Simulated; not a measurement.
With DFT-LDA with PAW potentials, AlN in the zinc blende structure (F-43m) relaxes to a = 4.342 Å. Al has 4 nearest neighbours from 1.88 Å (tetrahedral); N has 4 nearest neighbours from 1.88 Å (tetrahedral). Against the elements it lies at -1.64 eV/atom, with no fitted shifts.

It is gapped at this level: 3.25 eV (indirect). The valence maximum lies at Γ and the conduction minimum at X (3 equivalent valleys). Electrons at the band edge weigh 0.32, 0.32, 0.52 mₑ (principal values).

The bulk modulus is 210 GPa. The relaxed-ion elastic constants in GPa are C11 = 300, C12 = 165, C44 = 187. The elastic constants imply a Debye temperature near 931 K. Perturbation theory gives ε∞ = 4.54. Letting the ions move raises it to ε0 = 8.36. Born charges are Al +2.54, N -2.54 e. The phonon dispersion is stable (no imaginary branch). Without the LO–TO term the highest mode at Γ lies at 19.93 THz.

Measured, for comparison: gap (eV) 5.34 [temperature not stated; as given in Daiki Deguchi, Kazunori Sato, Hiori Kino et al., Japanese Journal of Applied Physics (2016), arXiv:1512.06930] against 3.25. The calculation is for a static lattice.

Symmetry was held in the LDA relaxation. The references are the lowest solids computed at this level, not always the standard phases (solids in place of the gases).

Potentials: the earlier of the program's two PAW sets. The files were generated under PBE; for other functionals the program regenerates the frozen cores, and for LDA and PBEsol the local potential too.
